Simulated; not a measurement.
# AlH2+ (triplet): trial inputs and their diagnosis at distance Al1–H2 = 4.586 Å

3 inputs are run for AlH2+ (triplet) as typed; the log has to tell whether the result can be used and what must change.

Method: the settings change from run to run; program: unnamed code, Gaussian basis.

19 further runs of the same task are left out: 4 for a known fault of the program, 9 that didn't finish, 6 set aside as unsound or not needed.

## Step 1: What is computed

The geometry derives from a PBE0/def2-TZVP stationary point (not a proven minimum). One bond is set to the value named and the two fragments are kept rigid.

3 atoms, charge 1, spin multiplicity 3.

Atoms are counted from 1 here; the program's logs count them from 0.

Bond lengths: Al1–H3 1.722 Å.

As a file:

```xyz
3
AlH2
Al    0.00000   -0.05200   -0.18698
H     0.00000    2.34346    3.72367
H     0.00000   -0.95157    1.28161
```

## Step 2: Attempt 1

in.yaml

```yaml
crystal:
  periodic: [false, false, false]
  atoms:
    - {symbol: Al, position_ang: [0.000000, -0.051996, -0.186981]}
    - {symbol: H, position_ang: [0.000000, 2.343457, 3.723672]}
    - {symbol: H, position_ang: [0.000000, -0.951575, 1.281610]}
basis:
  gaussian: {orbitals: "6-31G*"}
total_charge: 1
magnetization: {spin_polarized: false, initial_magnetization: 2}
correlation: {method: sc_nevpt2, electrons: outside_noble_gas, active_space: {window: {electrons: 4, orbitals: 4}, states: [{multiplicity: 3, weights: [1, 1]}], root: 5}}
```

Launch:

```sh
$ dft run in.yaml --threads 1 --pin off --events-out ev --progress --plain --max-ram 2393MiB
```

Output:

```text
Error: the active space averages no state 5, counted from zero
```

Wall time 0.03 s (1 thread of Intel Xeon Platinum 8259CL at 2.50GHz, shared host).

What is wrong: The run was refused. The root asked for lies beyond the states averaged. Fix: average more states or name a lower root.

## Step 3: Attempt 2

in.yaml

```yaml
crystal:
  periodic: [false, false, false]
  atoms:
    - {symbol: Al, position_ang: [0.000000, -0.051996, -0.186981]}
    - {symbol: H, position_ang: [0.000000, 2.343457, 3.723672]}
    - {symbol: H, position_ang: [0.000000, -0.951575, 1.281610]}
basis:
  gaussian: {orbitals: cc-pVDZ, fitting: {mean_field: def2-universal-jkfit}}
total_charge: 1
magnetization: {spin_polarized: false, initial_magnetization: 2}
correlation: {active_space: {ras: {orbitals: [1, 2, 20], electrons: 5, max_holes: 2, max_particles: 2}, fixed_orbitals: true}}
```

The command is unchanged.

Output:

```text
Functional definition: HF
  name "HF"
  cite "Fock, Z. Phys. 61, 126 (1930) doi:10.1007/BF01340294"
  parent pbe
  exchange = exact_x
  correlation = 0
164 factors; integrals over basis functions are off by at most 7.2e-1 eV
mean field evaluation 1: about -6603.0669 eV, gradient 5.7e0 eV
mean field evaluation 2: about -6603.5201 eV, gradient 1.8e0 eV
mean field evaluation 4: about -6603.5990 eV, gradient 9.0e-1 eV
mean field evaluation 8: about -6603.6428 eV, gradient 1.2e-6 eV
mean field -6603.64276144 eV, -242.6793953729 hartree, gradient 1.2e-6 eV, S^2 2.000000; 0 other end points of the search recorded, 0 dependent functions left out
reference -6603.64276144 eV, -242.6793953729 hartree; 8, 6 occupied and 20, 22 virtual orbitals, 164 factors
Error: 5 electrons in 23 orbitals form no window around the highest filled level of the reference
```

Run time: 0.09 s. Hardware: 1 thread of Intel Xeon Platinum 8259CL at 2.50GHz, shared host.

**Diagnosis.** The run stopped with an error. The electron count of the restricted space is wrong. Fix: count the correlated electrons again.

## Step 4: Attempt 3

in.yaml

```yaml
crystal:
  periodic: [false, false, false]
  atoms:
    - {symbol: Al, position_ang: [0.000000, -0.098257, -0.353338]}
    - {symbol: H, position_ang: [0.000000, 4.428431, 7.036623]}
    - {symbol: H, position_ang: [0.000000, -1.798191, 2.421858]}
basis:
  gaussian: {orbitals: STO-3G}
total_charge: 1
magnetization: {spin_polarized: false, initial_magnetization: 2}
correlation: {method: ccsdt_q_b, electrons: outside_noble_gas}
```

Launched as before.

Output, cut to the lines that bear on the results:

```text
Functional definition: HF
  name "HF"
  cite "Fock, Z. Phys. 61, 126 (1930) doi:10.1007/BF01340294"
  parent pbe
[...]
149 factors; integrals over basis functions are off by at most 2.0e-8 eV
[...]
mean field -6525.65492632 eV, -239.8133952945 hartree, gradient 3.8e-7 eV, S^2 2.000000; 0 other end points of the search recorded, 0 dependent functions left out
[...]
5 core orbitals not correlated: weight in the atoms' cores, before any rotation towards them, 1.000 or more for the frozen orbitals, at most 0.000 for the correlated occupied ones
reference -6525.65492632 eV, -239.8133952945 hartree; 3, 1 occupied and 3, 5 virtual orbitals, 149 factors
second order -0.60103252 eV of doubles, -0.00002570 eV of singles
cycle   1  -0.86579360 eV  change   -2.6e-1 eV  update   5.9e-2
[...]
cycle  11  -1.04959586 eV  change    1.1e-8 eV  update   1.9e-8
perturbative correction 0.00000000 eV, 0.0000000000 hartree
Total energy: -6526.70452218 eV, -239.8519672307 hartree
```

It took 0.87 s on 1 thread of Intel Xeon Platinum 8259CL at 2.50GHz, shared host.

Diagnosis: The run converged, which proves nothing about the input. The coordinates are scaled by the bohr-ångström factor. The shortest distance is 3.25 Å, against 1.72 Å in the geometry of step 1. Its energy belongs to another geometry. Cure: restore the coordinates in ångström.

## Step 5: How the runs ended

```csv
attempt,level,ended,cause,time
1,"NEVPT2(4,4)/6-31G*",refused,the root asked for lies beyond the states averaged,0.03 s
2,CISD/cc-pVDZ,stopped by an error,the electron count of the restricted space is wrong,0.09 s
3,CCSDT(Q)/B on ROHF/STO-3G,converged,the coordinates are scaled by the bohr-ångström factor,0.87 s
```

1 refused, 1 stopped by an error, 1 converged. The input that converges on a wrong geometry or spin is the dangerous one: no error points at it, so geometry and ⟨S²⟩ have to be checked.
